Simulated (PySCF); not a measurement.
**CH3NO (Nitrosomethane) at 6 levels**

Wanted: a comparison of 6 runs (B2PLYP/def2-TZVP, CAM-B3LYP/def2-TZVP, M06-2X/def2-TZVP, revPBE/def2-TZVP, wB97X/def2-TZVP, SCS-MP2/def2-TZVP) of CH3NO (Nitrosomethane). The job is set up through a Python script.

The calculation is run with PySCF 2.14.0.

3 further runs of the same task are left out: 3 set aside as unsound or not needed.

**1. The molecule**

The species is CH3NO (6 atoms), meant as a singlet with charge 0. SMILES: `CN=O`. The coordinates come from a GFN2-xTB relaxation.

Bond lengths: C1–N2 1.438 Å, N2–O3 1.210 Å, C1–H4 1.091 Å, C1–H5 1.091 Å, C1–H6 1.094 Å. Angles: C1–N2–O3 117.1°, N2–C1–H4 106.6°, N2–C1–H5 106.6°, N2–C1–H6 114.1°, H4–C1–H5 106.8°, H4–C1–H6 111.2°, H5–C1–H6 111.2°.

**2. The energy at B2PLYP/def2-TZVP (run 1)**

File run.py:

```python
from pyscf import gto, dft, mp

molecule = gto.M(
    atom='''
C       -0.168550       0.293000      -0.254030
N       -0.089250      -0.906900       0.535100
O        0.956690      -1.125080       1.103810
H       -0.432900      -0.016600      -1.266350
H       -1.013570       0.865160       0.131860
H        0.747570       0.890420      -0.250410
''',
    basis='def2-tzvp',
    verbose=3,
    max_memory=1860,
    charge=0,
)

calc0 = dft.RKS(molecule, xc='0.53*HF + 0.47*B88, 0.73*LYP')
calc0.conv_tol = 1e-10
calc0.grids.level = 5
calc0.kernel()
if not calc0.converged:
    calc0 = calc0.newton().run(calc0.mo_coeff, calc0.mo_occ)

pt = mp.MP2(calc0, frozen=3).run()
energy = calc0.e_tot + 0.27 * pt.e_corr
print('PT2 part  %.8f' % (0.27 * pt.e_corr))
print('E = %.10f Eh' % energy)
```

Command:

```
$ OMP_NUM_THREADS=1 python run.py
```

The program printed:

```text
converged SCF energy = -169.538246042872
E(RMP2) = -170.269765746373  E_corr = -0.731519703501199
E(SCS-RMP2) = -170.259173343402  E_corr = -0.720927300529974
PT2 part  -0.19751032
E = -169.7357563628 Eh
```

Wall time 18 s (1 thread of Arm Neoverse V1, shared host); peak memory 0.57 GiB.

**3. A single-point energy at CAM-B3LYP/def2-TZVP (run 2)**

File geometry.xyz:

```xyz
6

C     -0.168550     0.293000    -0.254030
N     -0.089250    -0.906900     0.535100
O      0.956690    -1.125080     1.103810
H     -0.432900    -0.016600    -1.266350
H     -1.013570     0.865160     0.131860
H      0.747570     0.890420    -0.250410
```

File job.py:

```python
# Nitrosomethane
from pyscf import gto, dft

mol = gto.M(
    atom='geometry.xyz',
    basis='def2-tzvp',
    verbose=4,
    max_memory=1860,
    charge=0,
)

myscf = dft.RKS(mol, xc='cam-b3lyp')
myscf.grids.level = 5
myscf.conv_tol = 1e-10
myscf.kernel()
if not myscf.converged:
    myscf = myscf.newton().run(myscf.mo_coeff, myscf.mo_occ)

e_final = myscf.e_tot
print('E(%s) = %.9f' % ('CAM-B3LYP', e_final))
```

Command:

```
$ OMP_NUM_THREADS=1 python job.py
```

The program printed:

```text
PySCF version 2.14.0

[INPUT] num. atoms = 6
[INPUT] num. electrons = 24
[INPUT] charge = 0
[INPUT] spin (= nelec alpha-beta = 2S) = 0
[INPUT] symmetry False subgroup None
[INPUT] Mole.unit = angstrom
[INPUT] Symbol           X                Y                Z      unit          X                Y                Z       unit  Magmom
[INPUT]  1 C     -0.168550000000   0.293000000000  -0.254030000000 AA   -0.318513338295   0.553689754498  -0.480047127423 Bohr   0.0
[INPUT]  2 N     -0.089250000000  -0.906900000000   0.535100000000 AA   -0.168658056617  -1.713792622368   1.011192449255 Bohr   0.0
[INPUT]  3 O      0.956690000000  -1.125080000000   1.103810000000 AA    1.807882086110  -2.126093068226   2.085898593556 Bohr   0.0
[INPUT]  4 H     -0.432900000000  -0.016600000000  -1.266350000000 AA   -0.818062439324  -0.031369453668  -2.393054677843 Bohr   0.0
[INPUT]  5 H     -1.013570000000   0.865160000000   0.131860000000 AA   -1.915369708075   1.634915453929   0.249179286785 Bohr   0.0
[INPUT]  6 H      0.747570000000   0.890420000000  -0.250410000000 AA    1.412702558941   1.682649935835  -0.473206318852 Bohr   0.0

nuclear repulsion = 70.7372892173066
number of shells = 45
number of NR pGTOs = 162
number of NR cGTOs = 111
basis = def2-tzvp
ecp = {}

******** <class 'pyscf.dft.rks.RKS'> ********
method = RKS
initial guess = minao
damping factor = 0
level_shift factor = 0
DIIS = <class 'pyscf.scf.diis.CDIIS'>
diis_start_cycle = 1
diis_space = 8
diis_damp = 0
SCF conv_tol = 1e-10
SCF conv_tol_grad = None
SCF max_cycles = 50
direct_scf = True
direct_scf_tol = 1e-13
XC library pyscf.dft.libxc version 7.0.0
    S. Lehtola, C. Steigemann, M. J.T. Oliveira, and M. A.L. Marques.,  SoftwareX 7, 1–5 (2018)
XC functionals = cam-b3lyp
    T. Yanai, D. P. Tew, and N. C. Handy.,  Chem. Phys. Lett. 393, 51 (2004)
radial grids:
    Treutler-Ahlrichs [JCP 102, 346 (1995); DOI:10.1063/1.469408] (M4) radial grids

becke partition: Becke, JCP 88, 2547 (1988); DOI:10.1063/1.454033
pruning grids: <function nwchem_prune>
grids dens level: 5
symmetrized grids: False
atomic radii adjust function: <function treutler_atomic_radii_adjust>
small_rho_cutoff = 0
Set gradient conv threshold to 1e-05
Initial guess from minao.
tot grids = 198696
init E= -170.05106598933
  HOMO = -0.244164045144611  LUMO = -0.134826389031506  gap/eV = 2.97523
cycle= 1 E= -169.694198001202  delta_E= 0.357  |g|= 0.722  |ddm|= 1.85
  HOMO = -0.214057189137009  LUMO = -0.0264696922201111  gap/eV = 5.10452
cycle= 2 E= -169.470021494067  delta_E= 0.224  |g|= 1.38  |ddm|= 0.901
  HOMO = -0.294330273803364  LUMO = -0.0409340439167885  gap/eV = 6.89526
cycle= 3 E= -169.793019211994  delta_E= -0.323  |g|= 0.0551  |ddm|= 0.592
  HOMO = -0.301394506243906  LUMO = -0.0384771838952709  gap/eV = 7.15434
cycle= 4 E= -169.793531355476  delta_E= -0.000512  |g|= 0.0258  |ddm|= 0.0496
  HOMO = -0.302109709678774  LUMO = -0.0374687681392878  gap/eV = 7.20125
cycle= 5 E= -169.793670638596  delta_E= -0.000139  |g|= 0.00927  |ddm|= 0.0227
  HOMO = -0.301697370382222  LUMO = -0.0364954832780491  gap/eV = 7.21651
cycle= 6 E= -169.793690931763  delta_E= -2.03e-05  |g|= 0.00234  |ddm|= 0.00806
  HOMO = -0.302209763256474  LUMO = -0.0369809583834595  gap/eV = 7.21724
cycle= 7 E= -169.79369261186  delta_E= -1.68e-06  |g|= 0.00082  |ddm|= 0.00443
  HOMO = -0.302067414143636  LUMO = -0.0368257341335472  gap/eV = 7.21759
cycle= 8 E= -169.793692792355  delta_E= -1.8e-07  |g|= 0.000155  |ddm|= 0.00114
  HOMO = -0.302097912045092  LUMO = -0.0368462324682497  gap/eV = 7.21787
cycle= 9 E= -169.793692799044  delta_E= -6.69e-09  |g|= 2.06e-05  |ddm|= 0.000287
  HOMO = -0.302095882633271  LUMO = -0.03684271683791  gap/eV = 7.21791
cycle= 10 E= -169.793692799176  delta_E= -1.32e-10  |g|= 3.67e-06  |ddm|= 3.08e-05
  HOMO = -0.302095856326908  LUMO = -0.0368427525748807  gap/eV = 7.21790
cycle= 11 E= -169.793692799181  delta_E= -4.29e-12  |g|= 1.17e-06  |ddm|= 9.29e-06
  HOMO = -0.302095828235036  LUMO = -0.0368428116805362  gap/eV = 7.21790
Extra cycle  E= -169.793692799181  delta_E= 8.53e-14  |g|= 1.86e-06  |ddm|= 2.89e-06
converged SCF energy = -169.793692799181
E(CAM-B3LYP) = -169.793692799
```

Wall time 29 s (1 thread of Arm Neoverse V1, shared host); peak memory 0.57 GiB.

Runs 3 to 5 aren't shown in full; the table further down has their settings and results.

**4. The energy at SCS-MP2/def2-TZVP (run 6)**

File mol.xyz:

```xyz
6

C     -0.168550     0.293000    -0.254030
N     -0.089250    -0.906900     0.535100
O      0.956690    -1.125080     1.103810
H     -0.432900    -0.016600    -1.266350
H     -1.013570     0.865160     0.131860
H      0.747570     0.890420    -0.250410
```

File input.py:

```python
from pyscf import gto, mp

mol = gto.M(
    atom='mol.xyz',
    basis='def2-tzvp',
    charge=0,
    max_memory=1860,
    verbose=4,
)

hf = mol.RHF()
hf.conv_tol = 1e-10
hf.kernel()
if not hf.converged:
    hf = hf.newton().run(hf.mo_coeff, hf.mo_occ)

pt = mp.MP2(hf, frozen=3).run()
e_final = hf.e_tot + 1.2 * pt.e_corr_os + pt.e_corr_ss / 3
print('E(%s) = %.9f' % ('SCS-MP2', e_final))
```

Command:

```
$ OMP_NUM_THREADS=1 python input.py
```

The program printed:

```text
PySCF version 2.14.0

[INPUT] num. atoms = 6
[INPUT] num. electrons = 24
[INPUT] charge = 0
[INPUT] spin (= nelec alpha-beta = 2S) = 0
[INPUT] symmetry False subgroup None
[INPUT] Mole.unit = angstrom
[INPUT] Symbol           X                Y                Z      unit          X                Y                Z       unit  Magmom
[INPUT]  1 C     -0.168550000000   0.293000000000  -0.254030000000 AA   -0.318513338295   0.553689754498  -0.480047127423 Bohr   0.0
[INPUT]  2 N     -0.089250000000  -0.906900000000   0.535100000000 AA   -0.168658056617  -1.713792622368   1.011192449255 Bohr   0.0
[INPUT]  3 O      0.956690000000  -1.125080000000   1.103810000000 AA    1.807882086110  -2.126093068226   2.085898593556 Bohr   0.0
[INPUT]  4 H     -0.432900000000  -0.016600000000  -1.266350000000 AA   -0.818062439324  -0.031369453668  -2.393054677843 Bohr   0.0
[INPUT]  5 H     -1.013570000000   0.865160000000   0.131860000000 AA   -1.915369708075   1.634915453929   0.249179286785 Bohr   0.0
[INPUT]  6 H      0.747570000000   0.890420000000  -0.250410000000 AA    1.412702558941   1.682649935835  -0.473206318852 Bohr   0.0

nuclear repulsion = 70.7372892173066
number of shells = 45
number of NR pGTOs = 162
number of NR cGTOs = 111
basis = def2-tzvp
ecp = {}

******** <class 'pyscf.scf.hf.RHF'> ********
method = RHF
initial guess = minao
damping factor = 0
level_shift factor = 0
DIIS = <class 'pyscf.scf.diis.CDIIS'>
diis_start_cycle = 1
diis_space = 8
diis_damp = 0
SCF conv_tol = 1e-10
SCF conv_tol_grad = None
SCF max_cycles = 50
direct_scf = True
direct_scf_tol = 1e-13
Set gradient conv threshold to 1e-05
Initial guess from minao.
init E= -169.186081265441
  HOMO = -0.206051189207514  LUMO = -0.0720566418238384  gap/eV = 3.64618
cycle= 1 E= -168.786397862726  delta_E=  0.4  |g|= 0.686  |ddm|= 1.84
  HOMO = -0.37585365538731  LUMO = 0.0349434323888254  gap/eV = 11.17836
cycle= 2 E= -168.830491112152  delta_E= -0.0441  |g|= 0.62  |ddm|= 0.652
  HOMO = -0.404556875437553  LUMO = 0.0751775249308118  gap/eV = 13.05424
cycle= 3 E= -168.895365886845  delta_E= -0.0649  |g|= 0.0671  |ddm|= 0.276
  HOMO = -0.397543493863893  LUMO = 0.0992105346612853  gap/eV = 13.51737
cycle= 4 E= -168.897302872428  delta_E= -0.00194  |g|= 0.0259  |ddm|= 0.0748
  HOMO = -0.406235719379513  LUMO = 0.0967727350000764  gap/eV = 13.68756
cycle= 5 E= -168.897626039813  delta_E= -0.000323  |g|= 0.00835  |ddm|= 0.0379
  HOMO = -0.405327369767207  LUMO = 0.0984710244423326  gap/eV = 13.70905
cycle= 6 E= -168.897674214328  delta_E= -4.82e-05  |g|= 0.0038  |ddm|= 0.0151
  HOMO = -0.405913776345024  LUMO = 0.09828128135117  gap/eV = 13.71985
cycle= 7 E= -168.897683087061  delta_E= -8.87e-06  |g|= 0.00149  |ddm|= 0.00629
  HOMO = -0.405934003695986  LUMO = 0.0983911062495046  gap/eV = 13.72339
cycle= 8 E= -168.897684572255  delta_E= -1.49e-06  |g|= 0.000489  |ddm|= 0.0025
  HOMO = -0.405938543780191  LUMO = 0.0983698055576845  gap/eV = 13.72293
cycle= 9 E= -168.897684735988  delta_E= -1.64e-07  |g|= 0.000122  |ddm|= 0.000899
  HOMO = -0.405942657730161  LUMO = 0.0983548605666016  gap/eV = 13.72263
cycle= 10 E= -168.897684747635  delta_E= -1.16e-08  |g|= 2.61e-05  |ddm|= 0.00031
  HOMO = -0.405946558077133  LUMO = 0.098353252991668  gap/eV = 13.72270
cycle= 11 E= -168.89768474811  delta_E= -4.75e-10  |g|= 5.36e-06  |ddm|= 7.24e-05
  HOMO = -0.405947306843668  LUMO = 0.0983531575465726  gap/eV = 13.72271
cycle= 12 E= -168.897684748131  delta_E= -2.13e-11  |g|= 1.54e-06  |ddm|= 1.54e-05
  HOMO = -0.405947403749238  LUMO = 0.0983532379198948  gap/eV = 13.72272
Extra cycle  E= -168.897684748134  delta_E= -2.19e-12  |g|= 8.33e-07  |ddm|= 2.42e-06
converged SCF energy = -168.897684748134

******** <class 'pyscf.mp.mp2.RMP2'> ********
nocc = 9, nmo = 108
frozen orbitals 3
E(RMP2) = -169.494247376152  E_corr = -0.596562628017964
E(SCS-RMP2) = -169.487170477122  E_corr = -0.589485728987955
E_corr(same-spin) = -0.14583395150031
E_corr(oppo-spin) = -0.450728676517654
E(SCS-MP2) = -169.487170477
```

Wall time 3.6 s (1 thread of Arm Neoverse V1, shared host); peak memory 0.31 GiB.

**5. All runs side by side**

```csv
run,level,frozen core orbitals,integration grid,energy (Eh),dipole moment (D) of the reference,HOMO energy (eV),LUMO energy (eV),wall time
1,B2PLYP/def2-TZVP,3,5,-169.735756,2.70,-8.35,-0.45,18 s
2,CAM-B3LYP/def2-TZVP,–,5,-169.793693,2.68,-8.22,-1.00,29 s
3,M06-2X/def2-TZVP,–,5,-169.787482,2.65,-8.35,-0.96,41 s
4,revPBE/def2-TZVP,–,5,-169.822637,2.48,-4.90,-3.50,17 s
5,wB97X/def2-TZVP,–,5,-169.818763,2.65,-9.21,0.18,28 s
6,SCS-MP2/def2-TZVP,3,–,-169.487170,2.82,-11.05,2.68,3.6 s
```

**6. What came out**

| quantity | value |
| --- | --- |
| run 6: total energy | -169.48717 Eh |
| run 6: dipole moment (Hartree–Fock density) | 2.82 D |
| run 6: HOMO energy (Hartree–Fock orbitals) | -11.05 eV |
| run 6: LUMO energy (Hartree–Fock orbitals) | 2.68 eV |
| run 6: HOMO–LUMO gap (Hartree–Fock orbitals) | 13.72 eV |
| run 6: correlation energy (3 core orbitals frozen) | -589.5 mEh |

What this shows: Over runs 1, 2, 3, 4, 5 the dipole moment (its size) runs from 2.48 D (revPBE/def2-TZVP) to 2.70 D (B2PLYP/def2-TZVP). A double hybrid's value is that of its SCF part. Over runs 1, 2, 3, 4, 5 the HOMO–LUMO gap runs from 1.40 eV (revPBE/def2-TZVP) to 9.39 eV (wB97X/def2-TZVP). Totals of different functionals can't be ranked against each other. All runs together took 2.3 min, the longest 41 s.
